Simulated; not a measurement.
# Data sheet: TiRh (DFT)

TiRh:
```xyz
2
Lattice="2.9265 0.0000 0.0000 0.0000 2.9265 0.0000 0.0000 0.0000 3.3701" Properties=species:S:1:pos:R:3 pbc="T T T"
Ti     1.4632     1.4632     1.6851
Rh     0.0000     0.0000     0.0000
```

Space group P4/mmm (No. 123), L1₀ or tetragonal B2; conventional cell a = 2.926 Å, b = 2.926 Å, c = 3.370 Å, α = 90.00°, β = 90.00°, γ = 90.00°.

Method: plane-wave PAW PBEsol. The cell and atoms are relaxed at this level. Other levels are named where they apply.

**Cell and energy**

* **Volume per atom**: 14.43 Å³
* **Density**: 8.67 g/cm³
* **Formation energy from the elements (no fitted shifts)**: -0.74 eV/atom

**Electronic structure**

* **Electronic character**: metallic (no gap)
* **Density of states at the Fermi level**: 1.3 states/eV per atom (mean over ±0.08 eV)
* **Gap with spin–orbit coupling**: none (metallic)

**Mechanics**

- Bulk modulus (Birch–Murnaghan fit): 209 GPa
- Pressure derivative B′: 4.4
- Elastic constants (relaxed ions, GPa): C11 = 298, C12 = 144, C13 = 181, C33 = 281, C44 = 60.4, C66 = 51.6
- Mechanical stability: stable (all eigenvalues of C positive)
- Hill bulk and shear moduli: 210 and 58.3 GPa
- Young's modulus: 160 GPa
- Poisson's ratio: 0.37
- Debye temperature from the elastic constants: 358 K

**Phonons**

Highest zone-centre frequency: 199 cm^-1
Zone-centre stability: no imaginary mode at Γ

Measured values beside these (the calculation is for a static lattice, so differences also hold thermal and zero-point effects unless the basis says static lattice):

| quantity | measured | PBEsol | basis and source |
|---|---|---|---|
| ΔH_f (eV/atom) | -0.77 | -0.74 | room temperature; 298 K; as given in Amanda Wang, Ryan Kingsbury, Matthew McDermott et al., Scientific Reports (2021), doi:10.1038/s41598-021-94550-5 |

The first step of the workflow began from a Materials Project structure, measured or hypothetical; the Crystallography Open Database files this formula in space group No. 123, but the cells were not matched. Whether it is the stable phase at ambient conditions was not checked. The PBEsol relaxation kept the symmetry of its start. The run is not spin-polarised. As this level gives no gap, shear constants depend on the k-mesh and smearing (Fermi–Dirac, 0.1 eV here). As this level gives no gap, phonon frequencies hold no LO–TO term and depend on the k-mesh and smearing (Fermi–Dirac, 0.1 eV here). Axis ratios of metals converge slowly with the k-mesh, so a and c are less sure than the volume. On the denser mesh and wider smearing of the elastic run this cell carries a stress of 0.3 GPa. The references are the lowest solids computed at this level, not always the standard phases. Spin–orbit coupling is left out wherever it is not named.

Potentials: the later of the program's two PAW sets.
